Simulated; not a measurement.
# SiH2O (singlet): the correlation ladder at distance O2–H4 = 2.562 Å, cc-pVDZ

How much of the correlation energy of SiH2O (singlet) does each wave-function method recover here?

The runs use an electronic-structure code, Gaussian basis; cc-pVDZ, core rule «outside noble gas», up to 6 orbitals frozen.

The runs, in order: UHF; CCSD(T) on RHF; CCSD(T) on UHF; BCCD(T) on RHF; CISD; CCSDT(Q) on RHF; CCSDT(Q) on UHF; CCSDTQ on RHF; CASSCF and MRCISD+Q, 2 electrons in 2 orbitals; CASSCF and NEVPT2, 2 electrons in 2 orbitals.

12 further runs of the same task are left out: 12 for a known fault of the program.

## Step 1: What is computed

The geometry derives from a PBE0/def2-TZVP stationary point (not a proven minimum). One bond is set to the value named and the two fragments are kept rigid.

4 atoms, charge 0, spin multiplicity 1.

Atoms are counted from 1 here; the program's logs count them from 0.

Bond lengths: Si1–O2 1.657 Å, Si1–H3 1.532 Å. Angles: O2–Si1–H3 94.4°.

In the tables R marks a restricted determinant and U an unrestricted one; 'pair' is the active space of 2 electrons in 2 orbitals; energies count from the table's Hartree-Fock row.

## Step 2: UHF

Contents of in.yaml:

```yaml
crystal:
  periodic: [false, false, false]
  atoms:
    - {symbol: Si, position_ang: [0.000000, -0.089516, 0.625682]}
    - {symbol: O, position_ang: [0.000000, 0.191138, -1.007824]}
    - {symbol: H, position_ang: [0.000000, 1.395625, 1.000191]}
    - {symbol: H, position_ang: [0.000000, -1.935325, -2.436810]}
basis:
  gaussian: {orbitals: cc-pVDZ}
magnetization: {spin_polarized: true, initial_magnetization: 0}
hamiltonian: {xc: hf}
output: {orbitals: {seedname: orbitals}}
```

Run with:

```console
$ dft run in.yaml --threads 1 --pin off --events-out ev --progress --plain --max-ram 5120MiB --backend cpu
```

The log of the run:

```text
Functional definition: HF
  name "HF"
  cite "Fock, Z. Phys. 61, 126 (1930) doi:10.1007/BF01340294"
  parent pbe
  exchange = exact_x
  correlation = 0
403 factors; integrals over basis functions are off by at most 1.1e-3 eV
mean field evaluation 1: about -9915.2203 eV, gradient 3.3e1 eV
mean field evaluation 2: about -9915.2490 eV, gradient 3.3e1 eV
mean field evaluation 4: about -9922.2604 eV, gradient 4.0e0 eV
mean field evaluation 8: about -9922.8225 eV, gradient 3.1e-1 eV
mean field evaluation 16: about -9922.8757 eV, gradient 7.4e-1 eV
mean field evaluation 32: about -9927.2324 eV, gradient 1.2e-3 eV
mean field evaluation 64: about -9927.2324 eV, gradient 3.0e-4 eV
mean field evaluation 96: about -9927.2321 eV, gradient 1.8e-2 eV
mean field evaluation 128: about -9926.1041 eV, gradient 7.3e-1 eV
mean field evaluation 160: about -9926.0083 eV, gradient 9.2e-2 eV
mean field evaluation 192: about -9919.2881 eV, gradient 2.0e1 eV
mean field evaluation 224: about -9926.3361 eV, gradient 3.6e-1 eV
mean field evaluation 256: about -9923.4178 eV, gradient 3.4e0 eV
mean field evaluation 288: about -9923.9206 eV, gradient 4.5e0 eV
mean field evaluation 320: about -9919.9849 eV, gradient 1.1e1 eV
mean field evaluation 352: about -9897.5024 eV, gradient 6.7e1 eV
mean field evaluation 384: about -9909.9025 eV, gradient 3.5e1 eV
mean field -9927.23244202 eV, -364.8190633246 hartree, gradient 3.5e-6 eV, S^2 1.019448; 9 other end points of the search recorded, 0 dependent functions left out
reference -9927.23244202 eV, -364.8190633246 hartree; 12, 12 occupied and 30, 30 virtual orbitals, 403 factors
Total energy: -9927.23244202 eV, -364.8190633246 hartree
```

It took 1.8 s on 1 thread of AMD EPYC 7R13, shared host.

From the report: ⟨S²⟩ of the determinant 1.019 (pure singlet: 0.00). The determinant is far from a pure spin state, so its energy mixes those of several spin states (harmless only where they are near-degenerate, as at dissociation).

The unrestricted solution breaks the spin symmetry, so the restricted determinant is unstable here.

## Step 3: CCSD(T) on RHF

in.yaml: that of step 2 with these lines changed.

```diff
@@ -9,4 +9,3 @@
   gaussian: {orbitals: cc-pVDZ}
-magnetization: {spin_polarized: true, initial_magnetization: 0}
-hamiltonian: {xc: hf}
-output: {orbitals: {seedname: orbitals}}
+magnetization: {spin_polarized: false}
+correlation: {method: ccsd_t, electrons: outside_noble_gas}
```

Launched as before.

The log of the run, shortened:

```text
Functional definition: HF
  name "HF"
  cite "Fock, Z. Phys. 61, 126 (1930) doi:10.1007/BF01340294"
  parent pbe
[...]
403 factors; integrals over basis functions are off by at most 1.1e-3 eV
[...]
mean field -9922.82932227 eV, -364.6572516583 hartree, gradient 3.8e-6 eV, S^2 0.000000; 3 other end points of the search recorded, 0 dependent functions left out; unrestricted orbitals would lower it
determinant -9922.82932227 eV, -364.6572516583 hartree, with singles and doubles -9933.86378337 eV, -365.0627606240 hartree
determinant -9921.50207954 eV, -364.6084763875 hartree, with singles and doubles -9932.52338261 eV, -365.0135018048 hartree
[...]
unrestricted determinant -9927.23244202 eV, -364.8190633245 hartree, S^2 1.0194
6 core orbitals not correlated: weight in the atoms' cores, before any rotation towards them, 1.000 or more for the frozen orbitals, at most 0.000 for the correlated occupied ones
reference -9922.82932227 eV, -364.6572516583 hartree; 6, 6 occupied and 30, 30 virtual orbitals, 403 factors
second order -10.01795438 eV of doubles, -0.00000000 eV of singles
cycle   1  -9.33508126 eV  change   -9.8e-1 eV  update   1.6e-1
[...]
cycle  20  -11.02742800 eV  change    1.1e-6 eV  update   1.4e-6
perturbative correction -1.16429776 eV, -0.0427871537 hartree
WARN: these amplitudes may be one of several solutions (largest doubles amplitude 0.51, level shift 4.31 eV)
Total energy: -9935.02104804 eV, -365.1052893164 hartree
```

Run time: 3.8 s. Hardware: 1 thread of AMD EPYC 7R13, shared host.

From the report: correlation -12.1917 eV; T1 0.041; largest double amplitude 0.51. The report flags that the cluster equations may have other roots.

## Step 4: CCSD(T) on UHF

in.yaml: that of step 3 with these lines changed.

```diff
@@ -9,3 +9,3 @@
   gaussian: {orbitals: cc-pVDZ}
-magnetization: {spin_polarized: false}
+magnetization: {spin_polarized: true, initial_magnetization: 0}
 correlation: {method: ccsd_t, electrons: outside_noble_gas}
```

Same command.

The log of the run, shortened:

```text
Functional definition: HF
  name "HF"
  cite "Fock, Z. Phys. 61, 126 (1930) doi:10.1007/BF01340294"
  parent pbe
[...]
403 factors; integrals over basis functions are off by at most 1.1e-3 eV
[...]
mean field -9927.23244202 eV, -364.8190633246 hartree, gradient 1.7e-6 eV, S^2 1.019448; 23 other end points of the search recorded, 0 dependent functions left out
determinant -9927.23244202 eV, -364.8190633246 hartree, with singles and doubles -9934.58931016 eV, -365.0894232419 hartree
determinant -9926.35173042 eV, -364.7866977703 hartree, with singles and doubles -9934.24244942 eV, -365.0766763450 hartree
determinant -9926.23706310 eV, -364.7824838237 hartree, with singles and doubles -9934.49122088 eV, -365.0858185272 hartree
determinant -9926.00888192 eV, -364.7740983202 hartree, with singles and doubles -9932.75924816 eV, -365.0221697037 hartree
[...]
determinant -9927.23244202 eV, -364.8190633246 hartree, with singles and doubles -9934.64420385 eV, -365.0914405479 hartree
determinant -9926.35173042 eV, -364.7866977703 hartree, with singles and doubles -9934.44805603 eV, -365.0842322484 hartree
determinant -9926.23706310 eV, -364.7824838237 hartree, with singles and doubles -9934.53093133 eV, -365.0872778596 hartree
determinant -9922.82932227 eV, -364.6572516583 hartree, with singles and doubles -9933.86520089 eV, -365.0628127170 hartree
6 core orbitals not correlated: weight in the atoms' cores, before any rotation towards them, 1.000 or more for the frozen orbitals, at most 0.000 for the correlated occupied ones
reference -9927.23244202 eV, -364.8190633246 hartree; 6, 6 occupied and 30, 30 virtual orbitals, 403 factors
second order -6.27478333 eV of doubles, -0.00000000 eV of singles
cycle   1  -7.41175827 eV  change    3.6e-6 eV  update   5.8e-6
perturbative correction -0.26485599 eV, -0.0097332781 hartree
Total energy: -9934.90905628 eV, -365.1011736952 hartree
```

Wall time 10 s (1 thread of AMD EPYC 7R13, shared host).

From the report: ⟨S²⟩ of the determinant 1.019 (pure singlet: 0.00); correlation -7.6766 eV; T1 0.079; largest double amplitude 0.10. The determinant is far from a pure spin state, so its energy mixes those of several spin states (harmless only where they are near-degenerate, as at dissociation).

## Step 5: BCCD(T) on RHF

in.yaml: that of step 4 with these lines changed.

```diff
@@ -9,3 +9,3 @@
   gaussian: {orbitals: cc-pVDZ}
-magnetization: {spin_polarized: true, initial_magnetization: 0}
-correlation: {method: ccsd_t, electrons: outside_noble_gas}
+magnetization: {spin_polarized: false}
+correlation: {method: bccd_t, electrons: outside_noble_gas}
```

Same command.

The log of the run, shortened:

```text
Functional definition: HF
  name "HF"
  cite "Fock, Z. Phys. 61, 126 (1930) doi:10.1007/BF01340294"
  parent pbe
[...]
403 factors; integrals over basis functions are off by at most 1.1e-3 eV
[...]
mean field -9922.82932227 eV, -364.6572516583 hartree, gradient 3.8e-6 eV, S^2 0.000000; 3 other end points of the search recorded, 0 dependent functions left out; unrestricted orbitals would lower it
determinant -9922.82932227 eV, -364.6572516583 hartree, with singles and doubles -9933.86378337 eV, -365.0627606240 hartree
determinant -9921.50207954 eV, -364.6084763875 hartree, with singles and doubles -9932.52338261 eV, -365.0135018048 hartree
[...]
unrestricted determinant -9927.23244202 eV, -364.8190633245 hartree, S^2 1.0194
6 core orbitals not correlated: weight in the atoms' cores, before any rotation towards them, 1.000 or more for the frozen orbitals, at most 0.000 for the correlated occupied ones
reference -9922.82932227 eV, -364.6572516583 hartree; 6, 6 occupied and 30, 30 virtual orbitals, 403 factors
second order -10.01795438 eV of doubles, -0.00000000 eV of singles
cycle   1  -9.41201650 eV  change    -1.1e0 eV  update   1.6e-1
[...]
cycle  22  -10.97063558 eV  change    1.8e-6 eV  update   2.2e-6
perturbative correction -1.30050848 eV, -0.0477928050 hartree
WARN: these amplitudes may be one of several solutions (largest doubles amplitude 0.53, level shift 4.31 eV)
Total energy: -9935.10046632 eV, -365.1082078845 hartree
```

Run time: 3.4 s. Hardware: 1 thread of AMD EPYC 7R13, shared host.

From the report: correlation -12.2711 eV; largest double amplitude 0.53. The report flags that the cluster equations may have other roots.

## Step 6: CISD

in.yaml: that of step 5 with these lines changed.

```diff
@@ -9,3 +9,2 @@
   gaussian: {orbitals: cc-pVDZ}
-magnetization: {spin_polarized: false}
-correlation: {method: bccd_t, electrons: outside_noble_gas}
+correlation: {active_space: {ras: {orbitals: [6, 0, 30], electrons: 12, max_holes: 2, max_particles: 2}, fixed_orbitals: true}}
```

The command is unchanged.

The log of the run:

```text
Functional definition: HF
  name "HF"
  cite "Fock, Z. Phys. 61, 126 (1930) doi:10.1007/BF01340294"
  parent pbe
  exchange = exact_x
  correlation = 0
403 factors; integrals over basis functions are off by at most 1.1e-3 eV
mean field evaluation 1: about -9915.2559 eV, gradient 4.7e1 eV
mean field evaluation 2: about -9915.2601 eV, gradient 4.7e1 eV
mean field evaluation 4: about -9922.2610 eV, gradient 5.6e0 eV
mean field evaluation 8: about -9922.8272 eV, gradient 4.3e-1 eV
mean field evaluation 16: about -9919.4044 eV, gradient 2.1e1 eV
mean field -9922.82932227 eV, -364.6572516583 hartree, gradient 3.8e-6 eV, S^2 0.000000; 3 other end points of the search recorded, 0 dependent functions left out
reference -9922.82932227 eV, -364.6572516583 hartree; 12, 12 occupied and 30, 30 virtual orbitals, 403 factors
state -9932.06173412 eV, -364.9965365358 hartree
Total energy: -9932.06173412 eV, -364.9965365358 hartree
```

Wall time 0.95 s (1 thread of AMD EPYC 7R13, shared host).

From the report: 24,391 determinants.

## Step 7: CCSDT(Q) on RHF

in.yaml: that of step 6 with these lines changed.

```diff
@@ -9,2 +9,3 @@
   gaussian: {orbitals: cc-pVDZ}
-correlation: {active_space: {ras: {orbitals: [6, 0, 30], electrons: 12, max_holes: 2, max_particles: 2}, fixed_orbitals: true}}
+magnetization: {spin_polarized: false}
+correlation: {method: ccsdt_q, electrons: outside_noble_gas}
```

Launched as before.

The log of the run, shortened:

```text
Functional definition: HF
  name "HF"
  cite "Fock, Z. Phys. 61, 126 (1930) doi:10.1007/BF01340294"
  parent pbe
[...]
749 factors; integrals over basis functions are off by at most 1.9e-7 eV
[...]
mean field -9922.82941851 eV, -364.6572551948 hartree, gradient 4.0e-6 eV, S^2 0.000000; 3 other end points of the search recorded, 0 dependent functions left out; unrestricted orbitals would lower it
determinant -9922.82941851 eV, -364.6572551948 hartree, with singles and doubles -9933.86388310 eV, -365.0627642893 hartree
determinant -9921.50217667 eV, -364.6084799569 hartree, with singles and doubles -9932.52349708 eV, -365.0135060114 hartree
[...]
unrestricted determinant -9927.23254017 eV, -364.8190669313 hartree, S^2 1.0195
6 core orbitals not correlated: weight in the atoms' cores, before any rotation towards them, 1.000 or more for the frozen orbitals, at most 0.000 for the correlated occupied ones
reference -9922.82941851 eV, -364.6572551948 hartree; 6, 6 occupied and 30, 30 virtual orbitals, 749 factors
second order -10.01800768 eV of doubles, -0.00000000 eV of singles
cycle   1  -9.33509702 eV  change   -9.8e-1 eV  update   1.7e-1
[...]
cycle  31  -12.07534734 eV  change   -1.0e-6 eV  update   2.5e-7
perturbative correction -0.19870638 eV, -0.0073023247 hartree
WARN: these amplitudes may be one of several solutions (largest doubles amplitude 0.74, level shift 4.31 eV)
Total energy: -9935.10347222 eV, -365.1083183492 hartree
```

Run time: 16 s. Hardware: 1 thread of AMD EPYC 7R13, shared host; peak memory 0.27 GiB.

From the report: correlation -12.2741 eV; T1 0.060; largest double amplitude 0.74. The report flags that the cluster equations may have other roots.

(Part 1 of 2 ends here.)
